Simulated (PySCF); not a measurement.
**Computed and published core binding energies of `O=C=S`**

What was measured (core binding energies): C 1s of C2 295.20 eV [1]; O 1s of O1 540.30 eV [1]; S 1s of S3 2478.70 eV [4]; S 1s of S3 2478.70 eV [1]; S 1s of S3 2478.70 eV [6]. Sources and the comparison follow the method.

Species: COS.
SMILES with atom numbers: `[O:1]=[C:2]=[S:3]`

Geometry (PBE0-D3(BJ)/def2-SVP, Å), atoms numbered from 1 in this order:
```xyz
3
COS angstrom
O     -1.284    0.253    0.000
C     -0.135    0.121    0.000
S      1.418   -0.063    0.000
```

Theory: PySCF, delta-SCF UKS SCAN, pcX-2 on the ionised atom, pcseg-1 elsewhere, spin-free X2C. Binding energies are ΔSCF values: E(core-ionised, relaxed orbitals) − E(ground state) at a fixed geometry, referred to the vacuum level.

```
atom                               environment  level  this calculation (eV)  reference (eV)  difference (eV)  source
  C2  central carbon of cumulated double bonds   C 1s                 295.43          295.20            +0.23     [1]
  C2  central carbon of cumulated double bonds   C 1s                 295.43          295.37            +0.06     [2]
  C2  central carbon of cumulated double bonds   C 1s                 295.43          296.72            -1.29     [3]
  O1                        oxygen bonded to C   O 1s                 540.37          540.25            +0.12     [2]
  O1                        oxygen bonded to C   O 1s                 540.37          540.30            +0.07     [1]
  O1                        oxygen bonded to C   O 1s                 540.37          542.18            -1.81     [3]
  S3                        sulfur bonded to C   S 1s                2478.73         2472.09            +6.64     [2]
  S3                        sulfur bonded to C   S 1s                2478.73         2474.28            +4.45     [3]
  S3                        sulfur bonded to C   S 1s                2478.73         2478.70            +0.03     [4]
  S3                        sulfur bonded to C   S 1s                2478.73         2478.70            +0.03     [1]
  S3                        sulfur bonded to C   S 1s                2478.73         2478.70            +0.03     [5]
  S3                        sulfur bonded to C   S 1s                2478.73         2478.70            +0.03     [6]
```

[1] measured, gas; Reference energies for non-relativistic core ionization potentials, arXiv:2604.05920
[2] computed, CVS-FCI/ACVTZ, gas; Reference energies for non-relativistic core ionization potentials, arXiv:2604.05920 Note: vertical, non-relativistic; basis ACVTZ (aug-cc-pCVXZ family as the paper defines it).
[3] computed, CVS-FCI/ACVDZ, gas; Reference energies for non-relativistic core ionization potentials, arXiv:2604.05920 Note: vertical, non-relativistic; basis ACVDZ (aug-cc-pCVXZ family as the paper defines it).
[4] measured, gas; Cunha, Hait, Kang, Mao, Head-Gordon, J. Phys. Chem. Lett. 2022, 13, 3438 (arXiv:2111.08405)
[5] computed, SFX2C-1e-ΔCCSD(T)/cc-pCVTZ-unc* + high-level relativistic corrections, gas; Zheng, Zhang, Jin, Southworth, Cheng, Phys. Chem. Chem. Phys. 2022, 24, 13587
[6] measured, gas; Zheng, Zhang, Jin, Southworth, Cheng, Phys. Chem. Chem. Phys. 2022, 24, 13587

Problem. How far is it from the measured entries?

Solution. Over the 3 different measured values (3 distinct lines) the mean signed difference is +0.11 eV, the mean unsigned one 0.11 eV and the largest 0.23 eV; the computed references in the table aren't counted. The calculation is vertical and has no vibrational structure, and measured positions depend on the energy calibration.

Not every level is listed. Isolated species at its PBE0-D3(BJ)/def2-SVP geometry, gas phase.

Time and hardware: the PySCF run behind this (3 atoms in its input) took 3.2 s of wall time on one thread of Intel Xeon 6975P-C, with a peak memory of 0.38 GiB. The host was shared with other jobs.
